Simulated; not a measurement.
**Ladder of methods for the band gap of cubic perovskite SrTiO3 (cubic form, which distorts at low temperature)**

Reference value: 3.59 eV (measured, zero-point renormalisation of 336 meV (experimental, the table's column) added back here, indirect; inputs from Miglio et al. (2020), arXiv:2011.12765).

```json
[
 {"level (code)": "LDA", "value (eV)": "1.78", "cell (Å³/atom)": "11.91"},
 {"level (code)": "PBE", "value (eV)": "1.89", "cell (Å³/atom)": "11.91"},
 {"level (code)": "RPBE", "value (eV)": "1.93", "cell (Å³/atom)": "11.91"},
 {"level (code)": "PBE-D3(BJ)", "value (eV)": "1.88", "cell (Å³/atom)": "11.95"},
 {"level (code)": "r²SCAN+SOC", "value (eV)": "[?]", "cell (Å³/atom)": "11.91"},
 {"level (code)": "r²SCAN-D4", "value (eV)": "2.27", "cell (Å³/atom)": "11.86"},
 {"level (code)": "dielectric-dependent PBE hybrid", "value (eV)": "3.26", "cell (Å³/atom)": "11.91"},
 {"level (code)": "PBE0", "value (eV)": "[?]", "cell (Å³/atom)": "11.91"},
 {"level (code)": "Hartree–Fock", "value (eV)": "[?]", "cell (Å³/atom)": "11.91"}
]
```

Q: Some entries are withheld; supply them.

A: 
- r²SCAN+SOC, value (eV): 2.25 (indirect)
- PBE0, value (eV): 4.08
- Hartree–Fock, value (eV): 12.25

Errors against the reference: LDA -1.81 eV, PBE -1.70 eV, RPBE -1.66 eV, PBE-D3(BJ) -1.71 eV, r²SCAN+SOC -1.34 eV, r²SCAN-D4 -1.32 eV, dielectric-dependent PBE hybrid -0.33 eV, PBE0 +0.49 eV, Hartree–Fock +8.66 eV.

Once the reference is moved by up to 0.10 eV (a margin picked here for doubts on the reference and the settings) and values within 0.03 eV count as equal, the nearest can be dielectric-dependent PBE hybrid (-0.33 eV) or PBE0 (+0.49 eV). Farthest off among them: Hartree–Fock (+8.66 eV). Every ranked level misses the reference by more than 0.2 eV.

Density-functional gaps are differences of (generalised) Kohn–Sham levels of a static lattice; semilocal ones lie below quasiparticle gaps as a rule. Measured gaps hold zero-point and thermal shifts unless a correction is named. Levels without +SOC have no spin–orbit coupling; where heavier elements are present it shifts gaps, mostly down, and can invert bands.  The dielectric-dependent PBE hybrid took an exact-exchange fraction of 0.160 (1/ε∞ as computed). PBE-D3(BJ), r²SCAN-D4: the relaxation could not lower the start's symmetry, so the cell can be a saddle point above a distorted one. Values are at the measured cell; PBE-D3(BJ) at the level's own equilibrium cell; r²SCAN-D4 at the level's own relaxed cell. Cutoffs and k meshes differ between the levels. The program's density-functional and Hartree–Fock values are scalar-relativistic unless marked +SOC, with PAW data made under PBE.

Differences are worked out from the printed values.
